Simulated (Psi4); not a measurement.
# PF3 (phosphorus trifluoride): M06-2X/6-311+G(d,p)

Aim: the energy change on altering one bond length of PF3 (phosphorus trifluoride) at M06-2X/6-311+G**, from 2 runs. 

The results are computed with Psi4 1.11.

3 further runs of the same task are left out: 3 that didn't finish.

**The experiment to reproduce.**

From NIST CCCBDB, for the gas: dipole moment 1.03 D.

The runs below are set against these values where they give the same quantity.

### 1 The molecule

PF3 has 4 atoms, charge 0, and is taken as a singlet. SMILES: `FP(F)F`. The shape is that of a PBE0-D4/def2-TZVP optimisation.

Bond lengths: F1–P2 1.572 Å, P2–F3 1.572 Å, P2–F4 1.572 Å. Angles: F1–P2–F3 97.6°, F1–P2–F4 97.6°, F3–P2–F4 97.6°.

### 2 A single-point energy at M06-2X/6-311+G(d,p)

job.inp reads:

```
memory 1.6 GB

molecule mol {
  0 1
  F      0.834400    -0.663200     0.874500
  P     -0.297500     0.314600     0.392300
  F     -1.061900    -0.696500    -0.536900
  F      0.525000     1.045200    -0.730000
  units angstrom
  symmetry c1
}

set globals {
  basis                6-311+G**
  puream               true
  e_convergence        1e-09
  d_convergence        1e-08
  scf_type             pk
  dft_radial_points    99
  dft_spherical_points 590
}

e_tot, wfn = energy('m06-2x', return_wfn=True)
oeprop(wfn, 'MAYER_INDICES', 'LOWDIN_CHARGES', 'MULLIKEN_CHARGES')
```

Run with:

```bash
psi4 job.inp job.out -n 1
```

job.out:

```text
Psi4 1.11 release

   => Loading Basis Set <=

    Name: 6-311+G**
    Role: ORBITAL
    Keyword: BASIS

         ---------------------------------------------------------
                                   SCF
                              RKS Reference
                        1 Threads,   1525 MiB Core
         ---------------------------------------------------------

  ==> Geometry <==

    Molecular point group: c1
    Full point group: C1

    Geometry (in Angstrom), charge = 0, multiplicity = 1:

       Center              X                  Y                   Z               Mass
    ------------   -----------------  -----------------  -----------------  -----------------
         F            0.874899157753    -0.706048605211     0.821117161124    18.998403162730
         P           -0.257000842247     0.271751394789     0.338917161124    30.973761998420
         F           -1.021400842247    -0.739348605211    -0.590282838876    18.998403162730
         F            0.565499157753     1.002351394789    -0.783382838876    18.998403162730

  Running in c1 symmetry.

  Rotational constants: A =      0.25828  B =      0.25827  C =      0.15876 [cm^-1]
  Rotational constants: A =   7743.11269  B =   7742.64727  C =   4759.56530 [MHz]
  Nuclear repulsion =  190.762092500676346

  Charge       = 0
  Multiplicity = 1
  Electrons    = 42
  Nalpha       = 21
  Nbeta        = 21

  ==> Algorithm <==

  SCF Algorithm Type is PK.
  DIIS enabled.
  MOM disabled.
  Fractional occupation disabled.
  Guess Type is SAD.
  Energy threshold   = 1.00e-09
  Density threshold  = 1.00e-08
  Integral threshold = 1.00e-12

  ==> Primary Basis <==

  Basis Set: 6-311+G**
    Blend: 6-311+G**
    Number of shells: 44
    Number of basis functions: 96
    Number of Cartesian functions: 100
    Spherical Harmonics?: true
    Max angular momentum: 2

  ==> DFT Potential <==

   => LibXC <=

    Version 7.1.2

   => Composite Functional: M06-2X <=

    Deriv               =              1
    GGA                 =           TRUE
    Meta                =           TRUE

    Exchange Hybrid     =           TRUE
    MP2 Hybrid          =          FALSE

   => Exchange Functionals <=

    1.0000   XC_HYB_MGGA_X_M06_2X

   => Exact (HF) Exchange <=

    0.5400               HF

   => Correlation Functionals <=

    1.0000   XC_MGGA_C_M06_2X

   => LibXC Density Thresholds  <==

    XC_MGGA_C_M06_2X:  1.00E-12
    XC_HYB_MGGA_X_M06_2X:  1.00E-15

   => Molecular Quadrature <=

    Radial Scheme          =       TREUTLER
    Pruning Scheme         =           NONE
    Nuclear Scheme         =       TREUTLER

    Blocking Scheme        =         OCTREE
    BS radius alpha        =              1
    Pruning alpha          =              1
    Radial Points          =             99
    Spherical Points       =            590
    Total Points           =         228466
    Total Blocks           =           1721
    Max Points             =            256
    Max Functions          =             95
    Weights Tolerance      =       1.00E-15

  ==> Integral Setup <==

  Using in-core PK algorithm.
   Calculation information:
      Number of atoms:                   4
      Number of AO shells:              44
      Number of primitives:             82
      Number of atomic orbitals:       100
      Number of basis functions:        96

      Integral cutoff                 1.00e-12
      Number of threads:                 1

  Performing in-core PK
  Using 21682992 doubles for integral storage.
  We computed 425925 shell quartets total.
  Whereas there are 490545 unique shell quartets.

  ==> DiskJK: Disk-Based J/K Matrices <==

    J tasked:                  Yes
    K tasked:                  Yes
    wK tasked:                  No
    Memory [MiB]:              648
    Schwarz Cutoff:          1E-12

  Cached 33.4% of DFT collocation blocks in 0.380 [GiB].

  Minimum eigenvalue in the overlap matrix is 2.2646132342E-03.
  Reciprocal condition number of the overlap matrix is 3.5827565046E-04.
    Using symmetric orthogonalization.

  ==> Pre-Iterations <==

  SCF Guess: Superposition of Atomic Densities via on-the-fly atomic UHF (no occupation information).

   -------------------------
    Irrep   Nso     Nmo
   -------------------------
     A         96      96
   -------------------------
    Total      96      96
   -------------------------

  ==> Iterations <==

                        Total Energy        Delta E     RMS |[F,P]|

   @RKS iter SAD:  -640.58575255208405   -6.40586e+02   0.00000e+00
   @RKS iter   1:  -640.87167906086131   -2.85927e-01   5.67552e-03 ADIIS/DIIS
   @RKS iter   2:  -640.85658027369334    1.50988e-02   6.08793e-03 ADIIS/DIIS
   @RKS iter   3:  -640.94988391186143   -9.33036e-02   5.24919e-04 ADIIS/DIIS
   @RKS iter   4:  -640.95035968445461   -4.75773e-04   3.69263e-05 DIIS
   @RKS iter   5:  -640.95036777830762   -8.09385e-06   5.39527e-06 DIIS
   @RKS iter   6:  -640.95036800549838   -2.27191e-07   1.27555e-06 DIIS
   @RKS iter   7:  -640.95036802111474   -1.56164e-08   4.22926e-07 DIIS
   @RKS iter   8:  -640.95036802167510   -5.60362e-10   2.67626e-07 DIIS
   @RKS iter   9:  -640.95036802187235   -1.97247e-10   4.17150e-08 DIIS
   @RKS iter  10:  -640.95036802187860   -6.25278e-12   4.05938e-09 DIIS
  Energy and wave function converged.

  ==> Post-Iterations <==

   Electrons on quadrature grid:
      Ntotal   =   42.0000009869 ; deviation = 9.869e-07

    Orbital Energies [Eh]
    ---------------------

    Doubly Occupied:

       1A    -78.201452     2A    -25.289823     3A    -25.289803
       4A    -25.289782     5A     -7.014930     6A     -5.130296
       7A     -5.130296     8A     -5.125398     9A     -1.445287
      10A     -1.389539    11A     -1.389521    12A     -0.791186
      13A     -0.671842    14A     -0.671837    15A     -0.644235
      16A     -0.600213    17A     -0.600211    18A     -0.558443
      19A     -0.558427    20A     -0.544690    21A     -0.397441

    Virtual:

      22A      0.000950    23A      0.000952    24A      0.017997
      25A      0.032859    26A      0.061135    27A      0.061136
      28A      0.158350    29A      0.229823    30A      0.229825
      31A      0.234218    32A      0.234219    33A      0.237066
      34A      0.257546    35A      0.299215    36A      0.299217
      37A      0.306337    38A      0.321418    39A      0.335527
      40A      0.335528    41A      0.356887    42A      0.452976
      43A      0.452985    44A      0.667697    45A      0.667703
      46A      0.681450    47A      0.811775    48A      0.978903
      49A      0.978956    50A      1.305667    51A      1.305679
      52A      1.329792    53A      1.364216    54A      1.364231
      55A      1.405002    56A      1.432210    57A      1.440604
      58A      1.440626    59A      1.646075    60A      1.646081
      61A      1.649624    62A      1.956940    63A      1.956959
      64A      1.957847    65A      3.781944    66A      3.816979
      67A      3.817011    68A      3.821638    69A      3.822638
      70A      3.825988    71A      3.825996    72A      3.842005
      73A      3.842067    74A      3.932063    75A      3.932099
      76A      3.957018    77A      4.082300    78A      4.303965
      79A      4.304033    80A      6.311456    81A      6.314435
      82A      6.314501    83A      6.378737    84A      6.408403
      85A      6.408443    86A      6.451054    87A      6.523554
      88A      6.523623    89A      7.212403    90A     13.973129
      91A     13.973154    92A     14.025189    93A     66.862680
      94A     66.862708    95A     66.871989    96A    163.409235

    Final Occupation by Irrep:
              A
    DOCC [    21 ]
    NA   [    21 ]
    NB   [    21 ]

  @RKS Final Energy:  -640.95036802187860

   => Energetics <=

    Nuclear Repulsion Energy =            190.7620925006763457
    One-Electron Energy =               -1268.5463540599253065
    Two-Electron Energy =                 462.9202824577967590
    DFT Exchange-Correlation Energy =     -26.0863889204264794
    Empirical Dispersion Energy =           0.0000000000000000
    VV10 Nonlocal Energy =                  0.0000000000000000
    Total Energy =                       -640.9503680218787167

Computation Completed

Properties will be evaluated at   0.000000,   0.000000,   0.000000 [a0]

Properties computed using the SCF density matrix

 Multipole Moments:

 ------------------------------------------------------------------------------------
     Multipole            Electronic (a.u.)      Nuclear  (a.u.)        Total (a.u.)
 ------------------------------------------------------------------------------------

 L = 1.  Multiply by 2.5417464519 to convert [e a0] to [Debye]
 Dipole X            :         -0.1405586           -0.1588038           -0.2993625
 Dipole Y            :          0.1487548            0.1679184            0.3166732
 Dipole Z            :          0.1855277            0.2094209            0.3949486
 Magnitude           :                                                    0.5881192

 ------------------------------------------------------------------------------------

	total time  =         28 seconds =       0.47 minutes

Properties will be evaluated at   0.000000,   0.000000,   0.000000 [a0]
OEProp: No title given, name of density matrix used for the following properties is 'SCF density'
  Mulliken Charges: (a.u.)
   Center  Symbol    Alpha    Beta     Spin     Total
       1     F     4.61420  4.61420  0.00000 -0.22841
       2     P     7.15737  7.15737  0.00000  0.68526
       3     F     4.61423  4.61423  0.00000 -0.22845
       4     F     4.61420  4.61420  0.00000 -0.22840

   Total alpha = 21.00000, Total beta = 21.00000, Total charge = -0.00000

  Lowdin Charges: (a.u.)
   Center  Symbol    Alpha    Beta     Spin     Total
       1     F     4.71431  4.71431  0.00000 -0.42861
       2     P     6.85706  6.85706  0.00000  1.28588
       3     F     4.71433  4.71433  0.00000 -0.42865
       4     F     4.71431  4.71431  0.00000 -0.42862

  Total alpha = 21.00000, Total beta = 21.00000, Total charge =  0.00000

  Mayer Bond Indices:

  Irrep: 1 Size: 4 x 4

                 1                   2                   3                   4

    1     0.00000000000000     0.69494376961193     0.04407514417014     0.04408008211775
    2     0.69494376961193     0.00000000000000     0.69490260239249     0.69502453772934
    3     0.04407514417014     0.69490260239249     0.00000000000000     0.04405403038649
    4     0.04408008211775     0.69502453772934     0.04405403038649     0.00000000000000

  Atomic Valences:

 #  #
 Irrep: 1
      1:    0.783098995899818
      2:    2.084870909733758
      3:    0.783031776949121
      4:    0.783158650233584

    Psi4 run time: 0:00:28.26
```

Wall time 30 s (1 thread of Intel Xeon Platinum 8259CL at 2.50GHz (Skylake/Cascade Lake), shared host); peak memory 0.78 GiB.

[end of part 1 of 2]
